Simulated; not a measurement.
# CHB (triplet): correlated methods under varied settings at distance B1–C2 = 2.171 Å, part 2 of 2

Gaussian basis; the settings change from run to run.

### 6 CCSDT(Q) on UHF/6-31G*

in.yaml

```yaml
crystal:
  periodic: [false, false, false]
  atoms:
    - {symbol: B, position_ang: [0.000000, 0.000000, 1.804267]}
    - {symbol: C, position_ang: [0.000000, 0.000000, -0.366733]}
    - {symbol: H, position_ang: [0.000000, 0.000000, -1.437535]}
basis:
  gaussian: {orbitals: "6-31G*"}
magnetization: {spin_polarized: true, initial_magnetization: 2}
hamiltonian: {pseudopotentials: {relativity: scalar}}
correlation: {method: ccsdt_q, electrons: outside_noble_gas, diis_vectors: 1}
scf: {lower_state_search: light}
```

Run with:

```bash
$ dft run in.yaml --threads 1 --pin off --events-out ev --progress --plain --max-ram 2393MiB
```

Output:

```text
Functional definition: HF
  name "HF"
  cite "Fock, Z. Phys. 61, 126 (1930) doi:10.1007/BF01340294"
  parent pbe
  exchange = exact_x
  correlation = 0
539 factors; integrals over basis functions are off by at most 2.1e-7 eV
mean field evaluation 1: about -1709.2682 eV, gradient 1.2e1 eV
mean field evaluation 2: about -1709.2696 eV, gradient 1.2e1 eV
mean field evaluation 4: about -1710.6785 eV, gradient 2.2e0 eV
mean field evaluation 8: about -1710.9254 eV, gradient 2.1e-1 eV
mean field evaluation 16: about -1710.9273 eV, gradient 5.2e-1 eV
mean field evaluation 32: about -1710.4061 eV, gradient 5.5e0 eV
mean field evaluation 64: about -1708.3758 eV, gradient 3.2e0 eV
mean field evaluation 96: about -1708.2157 eV, gradient 3.9e-4 eV
mean field evaluation 128: about -1708.2512 eV, gradient 4.4e-1 eV
mean field evaluation 160: about -1708.7054 eV, gradient 9.5e-2 eV
mean field evaluation 192: about -1710.9328 eV, gradient 8.1e-2 eV
mean field evaluation 224: about -1708.7020 eV, gradient 1.4e-2 eV
mean field evaluation 256: about -1709.6099 eV, gradient 1.0e-2 eV
mean field evaluation 288: about -1708.3643 eV, gradient 1.5e0 eV
mean field evaluation 320: about -1708.4951 eV, gradient 2.1e-1 eV
mean field evaluation 352: about -1706.7630 eV, gradient 6.5e0 eV
mean field evaluation 384: about -1708.0950 eV, gradient 8.2e-1 eV
mean field evaluation 416: about -1708.7029 eV, gradient 1.7e-1 eV
mean field evaluation 448: about -1709.3523 eV, gradient 1.7e0 eV
mean field evaluation 480: about -1708.2157 eV, gradient 5.4e-4 eV
mean field evaluation 512: about -1707.5228 eV, gradient 6.5e-1 eV
mean field evaluation 544: about -1706.9204 eV, gradient 1.4e-3 eV
mean field evaluation 576: about -1702.7052 eV, gradient 3.6e-1 eV
mean field evaluation 608: about -1706.9335 eV, gradient 5.5e0 eV
mean field evaluation 640: about -1709.2743 eV, gradient 3.6e0 eV
mean field evaluation 672: about -1708.4776 eV, gradient 3.5e-1 eV
mean field evaluation 704: about -1710.5578 eV, gradient 2.4e0 eV
mean field evaluation 736: about -1709.4989 eV, gradient 1.2e0 eV
mean field evaluation 768: about -1707.1336 eV, gradient 7.3e-3 eV
mean field evaluation 800: about -1707.5017 eV, gradient 8.1e-1 eV
mean field evaluation 832: about -1708.4931 eV, gradient 2.5e-1 eV
mean field evaluation 864: about -1706.9204 eV, gradient 2.8e-3 eV
mean field evaluation 896: about -1707.7491 eV, gradient 4.5e0 eV
mean field evaluation 928: about -1707.5863 eV, gradient 3.8e0 eV
mean field evaluation 960: about -1708.6216 eV, gradient 1.1e0 eV
mean field evaluation 992: about -1708.2157 eV, gradient 3.3e-3 eV
mean field evaluation 1024: about -1710.9338 eV, gradient 3.5e-4 eV
mean field evaluation 1056: about -1708.7021 eV, gradient 2.6e-2 eV
mean field evaluation 1088: about -1708.7020 eV, gradient 1.6e-3 eV
mean field evaluation 1120: about -1706.6871 eV, gradient 1.2e0 eV
mean field evaluation 1152: about -1708.5060 eV, gradient 6.8e0 eV
mean field evaluation 1184: about -1708.2433 eV, gradient 1.3e-1 eV
mean field evaluation 1216: about -1710.0760 eV, gradient 4.4e0 eV
mean field evaluation 1248: about -1706.9204 eV, gradient 3.0e-4 eV
mean field evaluation 1280: about -1707.5356 eV, gradient 6.6e-2 eV
mean field evaluation 1312: about -1707.1334 eV, gradient 2.6e-2 eV
mean field evaluation 1344: about -1708.6168 eV, gradient 7.0e0 eV
mean field evaluation 1376: about -1710.6362 eV, gradient 2.0e0 eV
mean field evaluation 1408: about -1710.9338 eV, gradient 3.6e-4 eV
mean field evaluation 1440: about -1708.4994 eV, gradient 1.5e-3 eV
mean field evaluation 1472: about -1708.7020 eV, gradient 1.0e-3 eV
mean field evaluation 1504: about -1708.2157 eV, gradient 3.0e-4 eV
mean field evaluation 1536: about -1710.9259 eV, gradient 4.6e-2 eV
mean field -1710.93382631 eV, -62.8756584041 hartree, gradient 3.9e-6 eV, S^2 2.311746; 21 other end points of the search recorded, 0 dependent functions left out
determinant -1710.93382631 eV, -62.8756584041 hartree, with singles and doubles -1715.52410267 eV, -63.0443479492 hartree
determinant -1709.60993549 eV, -62.8270063140 hartree, with singles and doubles -1713.33975841 eV, -62.9640747781 hartree
determinant -1708.85260126 eV, -62.7991747944 hartree, with singles and doubles -1712.89700958 eV, -62.9478040587 hartree
determinant -1708.70201433 eV, -62.7936408269 hartree, with singles and doubles -1712.94204293 eV, -62.9494590037 hartree
determinant -1708.49938812 eV, -62.7861944509 hartree, with singles and doubles -1712.94451985 eV, -62.9495500291 hartree
determinant -1708.24426553 eV, -62.7768188688 hartree, with singles and doubles -1712.53901354 eV, -62.9346479468 hartree
determinant -1708.21573846 eV, -62.7757705180 hartree, with singles and doubles -1712.42882629 eV, -62.9305986401 hartree
determinant -1708.14786215 eV, -62.7732761097 hartree, with singles and doubles -1712.43478339 eV, -62.9308175597 hartree
determinant -1707.53582082 eV, -62.7507840058 hartree, with singles and doubles -1712.15087695 eV, -62.9203841904 hartree
determinant -1710.92751041 eV, -62.8754262993 hartree, with singles and doubles -1715.53396895 eV, -63.0447105283 hartree
determinant -1710.93382631 eV, -62.8756584041 hartree, with singles and doubles -1715.53547553 eV, -63.0447658938 hartree
determinant -1710.92751041 eV, -62.8754262993 hartree, with singles and doubles -1715.53713120 eV, -63.0448267389 hartree
2 core orbitals not correlated: weight in the atoms' cores, before any rotation towards them, 1.000 or more for the frozen orbitals, at most 0.000 for the correlated occupied ones
reference -1710.92751041 eV, -62.8754262993 hartree; 5, 3 occupied and 25, 27 virtual orbitals, 539 factors
second order -3.38323565 eV of doubles, -0.00000000 eV of singles
cycle   1  -4.00196825 eV  change   -6.2e-1 eV  update   9.8e-2
cycle   2  -4.48273240 eV  change   -4.8e-1 eV  update   5.9e-2
cycle   3  -4.53082532 eV  change   -4.8e-2 eV  update   4.6e-2
cycle   4  -4.62375223 eV  change   -9.3e-2 eV  update   3.2e-2
cycle   5  -4.66094566 eV  change   -3.7e-2 eV  update   2.8e-2
cycle   6  -4.72456570 eV  change   -6.4e-2 eV  update   2.1e-2
cycle   7  -4.74742769 eV  change   -2.3e-2 eV  update   1.9e-2
cycle   8  -4.77310019 eV  change   -2.6e-2 eV  update   1.4e-2
cycle   9  -4.78227105 eV  change   -9.2e-3 eV  update   1.2e-2
cycle  10  -4.80209723 eV  change   -2.0e-2 eV  update   9.6e-3
cycle  11  -4.81215952 eV  change   -1.0e-2 eV  update   8.5e-3
cycle  12  -4.82217900 eV  change   -1.0e-2 eV  update   6.2e-3
cycle  13  -4.82517829 eV  change   -3.0e-3 eV  update   5.6e-3
cycle  14  -4.83268013 eV  change   -7.5e-3 eV  update   4.3e-3
cycle  15  -4.83745887 eV  change   -4.8e-3 eV  update   3.8e-3
cycle  16  -4.84180912 eV  change   -4.4e-3 eV  update   2.8e-3
cycle  17  -4.84286267 eV  change   -1.1e-3 eV  update   2.5e-3
cycle  18  -4.84585506 eV  change   -3.0e-3 eV  update   1.9e-3
cycle  19  -4.84812185 eV  change   -2.3e-3 eV  update   1.7e-3
cycle  20  -4.85008484 eV  change   -2.0e-3 eV  update   1.2e-3
cycle  21  -4.85045719 eV  change   -3.7e-4 eV  update   1.1e-3
cycle  22  -4.85167279 eV  change   -1.2e-3 eV  update   8.6e-4
cycle  23  -4.85271662 eV  change   -1.0e-3 eV  update   7.5e-4
cycle  24  -4.85361698 eV  change   -9.0e-4 eV  update   5.5e-4
cycle  25  -4.85374734 eV  change   -1.3e-4 eV  update   5.0e-4
cycle  26  -4.85424744 eV  change   -5.0e-4 eV  update   3.8e-4
cycle  27  -4.85471013 eV  change   -4.6e-4 eV  update   3.3e-4
cycle  28  -4.85512637 eV  change   -4.2e-4 eV  update   2.5e-4
cycle  29  -4.85517241 eV  change   -4.6e-5 eV  update   2.2e-4
cycle  30  -4.85538128 eV  change   -2.1e-4 eV  update   1.7e-4
cycle  31  -4.85557876 eV  change   -2.0e-4 eV  update   1.5e-4
cycle  32  -4.85577200 eV  change   -1.9e-4 eV  update   1.1e-4
cycle  33  -4.85578953 eV  change   -1.8e-5 eV  update   9.8e-5
cycle  34  -4.85587841 eV  change   -8.9e-5 eV  update   7.4e-5
cycle  35  -4.85596029 eV  change   -8.2e-5 eV  update   6.5e-5
cycle  36  -4.85604997 eV  change   -9.0e-5 eV  update   5.0e-5
cycle  37  -4.85605800 eV  change   -8.0e-6 eV  update   4.4e-5
cycle  38  -4.85609665 eV  change   -3.9e-5 eV  update   3.4e-5
cycle  39  -4.85613020 eV  change   -3.4e-5 eV  update   2.9e-5
cycle  40  -4.85617157 eV  change   -4.1e-5 eV  update   2.4e-5
cycle  41  -4.85617610 eV  change   -4.5e-6 eV  update   2.1e-5
cycle  42  -4.85619321 eV  change   -1.7e-5 eV  update   1.6e-5
cycle  43  -4.85620703 eV  change   -1.4e-5 eV  update   1.4e-5
cycle  44  -4.85622608 eV  change   -1.9e-5 eV  update   1.1e-5
cycle  45  -4.85622900 eV  change   -2.9e-6 eV  update   9.9e-6
cycle  46  -4.85623651 eV  change   -7.5e-6 eV  update   7.7e-6
cycle  47  -4.85624233 eV  change   -5.8e-6 eV  update   6.5e-6
cycle  48  -4.85625102 eV  change   -8.7e-6 eV  update   5.4e-6
cycle  49  -4.85625293 eV  change   -1.9e-6 eV  update   4.8e-6
cycle  50  -4.85625630 eV  change   -3.4e-6 eV  update   3.8e-6
cycle  51  -4.85625881 eV  change   -2.5e-6 eV  update   3.2e-6
cycle  52  -4.85626286 eV  change   -4.0e-6 eV  update   2.7e-6
cycle  53  -4.85626412 eV  change   -1.3e-6 eV  update   2.4e-6
cycle  54  -4.85626556 eV  change   -1.4e-6 eV  update   2.0e-6
cycle  55  -4.85626680 eV  change   -1.2e-6 eV  update   1.6e-6
cycle  56  -4.85626856 eV  change   -1.8e-6 eV  update   1.3e-6
cycle  57  -4.85626932 eV  change   -7.6e-7 eV  update   1.2e-6
cycle  58  -4.85627002 eV  change   -7.0e-7 eV  update   9.9e-7
cycle  59  -4.85627060 eV  change   -5.8e-7 eV  update   7.9e-7
cycle  60  -4.85627141 eV  change   -8.1e-7 eV  update   6.5e-7
cycle  61  -4.85627185 eV  change   -4.4e-7 eV  update   5.9e-7
cycle  62  -4.85627218 eV  change   -3.3e-7 eV  update   5.1e-7
cycle  63  -4.85627242 eV  change   -2.5e-7 eV  update   4.0e-7
cycle  64  -4.85627278 eV  change   -3.6e-7 eV  update   3.2e-7
cycle  65  -4.85627288 eV  change   -1.0e-7 eV  update   3.0e-7
cycle  66  -4.85627300 eV  change   -1.2e-7 eV  update   2.5e-7
cycle  67  -4.85627318 eV  change   -1.7e-7 eV  update   2.0e-7
cycle  68  -4.85627332 eV  change   -1.4e-7 eV  update   1.7e-7
perturbative correction -0.02012749 eV, -0.0007396717 hartree
Total energy: -1715.80391122 eV, -63.0546307238 hartree
Relativity: scalar
```

Run time: 11 s. Hardware: 1 thread of Arm Neoverse V2, shared host.

From the report: ⟨S²⟩ of the determinant 2.229 (pure triplet: 2.00); correlation -4.8764 eV; T1 0.069; largest double amplitude 0.11.

### 7 CCSDT/cc-pVDZ

in.yaml

```yaml
crystal:
  periodic: [false, false, false]
  atoms:
    - {symbol: B, position_ang: [0.000000, 0.000000, 1.804267]}
    - {symbol: C, position_ang: [0.000000, 0.000000, -0.366733]}
    - {symbol: H, position_ang: [0.000000, 0.000000, -1.437535]}
basis:
  gaussian: {orbitals: cc-pVDZ}
magnetization: {spin_polarized: true, initial_magnetization: 2}
hamiltonian: {xc: {name: PBE}}
correlation: {method: ccsdt, electrons: outside_noble_gas}
output: {forces: true}
```

Same command.

Output:

```text
Functional definition: PBE
  name "PBE"
  cite "Perdew, Burke & Ernzerhof, Phys. Rev. Lett. 77, 3865 (1996) doi:10.1103/PhysRevLett.77.3865"
  parent pbe
  parameter kappa = 0.804
  parameter beta = 0.06672455060314922
  exchange = pbe_x(kappa = kappa, mu = beta*pi^2/3)
  correlation = pbe_c(beta = beta)
576 factors; integrals over basis functions are off by at most 1.5e-7 eV
mean field evaluation 1: about -1714.6221 eV, gradient 2.1e1 eV
mean field evaluation 2: about -1714.6194 eV, gradient 2.1e1 eV
mean field evaluation 4: about -1717.5588 eV, gradient 6.5e0 eV
mean field evaluation 8: about -1718.0884 eV, gradient 1.2e-1 eV
mean field evaluation 16: about -1718.0886 eV, gradient 1.1e-5 eV
mean field evaluation 32: about -1669.0718 eV, gradient 4.6e1 eV
mean field -1718.08862495 eV, -63.1385924047 hartree, gradient 1.9e-6 eV, S^2 2.020508; 2 other end points of the search recorded, 0 dependent functions left out
2 core orbitals not correlated: weight in the atoms' cores, before any rotation towards them, 1.000 or more for the frozen orbitals, at most 0.000 for the correlated occupied ones
reference -1709.76137251 eV, -62.8325715220 hartree; 5, 3 occupied and 26, 28 virtual orbitals, 576 factors
second order -4.64012648 eV of doubles, -0.47640351 eV of singles
cycle   1  -5.20189905 eV  change   -1.2e-1 eV  update   1.5e-1
cycle   2  -5.62181978 eV  change   -4.2e-1 eV  update   1.2e-1
cycle   3  -6.03200505 eV  change   -4.1e-1 eV  update   3.2e-2
cycle   4  -6.01626146 eV  change    1.6e-2 eV  update   1.1e-2
cycle   5  -6.01621533 eV  change    4.6e-5 eV  update   6.9e-3
cycle   6  -6.02688699 eV  change   -1.1e-2 eV  update   4.5e-3
cycle   7  -6.02921147 eV  change   -2.3e-3 eV  update   2.9e-3
cycle   8  -6.02931403 eV  change   -1.0e-4 eV  update   1.4e-3
cycle   9  -6.03053273 eV  change   -1.2e-3 eV  update   7.0e-4
cycle  10  -6.03022403 eV  change    3.1e-4 eV  update   3.2e-4
cycle  11  -6.03012103 eV  change    1.0e-4 eV  update   1.7e-4
cycle  12  -6.03018939 eV  change   -6.8e-5 eV  update   7.8e-5
cycle  13  -6.03021785 eV  change   -2.8e-5 eV  update   3.8e-5
cycle  14  -6.03024938 eV  change   -3.2e-5 eV  update   2.4e-5
cycle  15  -6.03027635 eV  change   -2.7e-5 eV  update   1.4e-5
cycle  16  -6.03027193 eV  change    4.4e-6 eV  update   7.9e-6
cycle  17  -6.03027378 eV  change   -1.9e-6 eV  update   5.7e-6
cycle  18  -6.03027232 eV  change    1.5e-6 eV  update   2.7e-6
cycle  19  -6.03027196 eV  change    3.6e-7 eV  update   1.7e-6
cycle  20  -6.03027374 eV  change   -1.8e-6 eV  update   1.2e-6
cycle  21  -6.03027440 eV  change   -6.6e-7 eV  update   7.9e-7
cycle  22  -6.03027507 eV  change   -6.6e-7 eV  update   5.1e-7
cycle  23  -6.03027541 eV  change   -3.5e-7 eV  update   2.9e-7
the calculation of the forces begins
Total energy: -1715.79164793 eV, -63.0541800559 hartree
Atom 0 at     0.000000     0.000000     1.804267 Å, force    -0.000000    -0.000000    -3.771339 eV/Å
Atom 1 at     0.000000     0.000000    -0.366733 Å, force     0.000000    -0.000000     5.195519 eV/Å
Atom 2 at     0.000000     0.000000    -1.437535 Å, force    -0.000000     0.000000    -1.424181 eV/Å
Dipole moment:     0.000000    -0.000000     0.029957 e Å
```

It took 21 s on 1 thread of Arm Neoverse V2, shared host; peak memory 0.36 GiB.

From the report: ⟨S²⟩ of the determinant 2.021 (pure triplet: 2.00); correlation -6.0303 eV; T1 0.035; largest double amplitude 0.08. The orbitals are Kohn-Sham ones, so correlation energy and T1 don't compare with those on Hartree-Fock orbitals.

### 8 All runs side by side

 † marks a result that the program doubts.

```
                                  level         correlated  functions  energy (eV)    time
                              HF/6-31G*                            32   -1709.8827  0.12 s
                  NEVPT2(4,7)/cc-pVDZ †  outside noble gas         33   -1714.8479   1.1 s
                  MP2 on ROHF/def2-SVPD            valence         48   -1712.8859   1.1 s
                    NEVPT2(2,8)/cc-pVDZ            valence         33   -1714.3992   3.4 s
CCSDT(Q) on UHF/6-31G* (relativity set)  outside noble gas         32   -1715.8039    11 s
        CCSDT/cc-pVDZ (on PBE orbitals)  outside noble gas         33   -1715.7916    21 s
```

### 9 Results

The summary covers parts 1 to 2.

```
quantity                                  value
    runs                                      6
quickest                      HF/6-31G*, 0.12 s
 slowest  CCSDT/cc-pVDZ (on PBE orbitals), 21 s
```

Total energies in different bases, with other cores or another treatment of relativity can't be set against each other. CCSDT/cc-pVDZ (on PBE orbitals) took 171 times as long as HF/6-31G*; the jobs differ in more than the method.
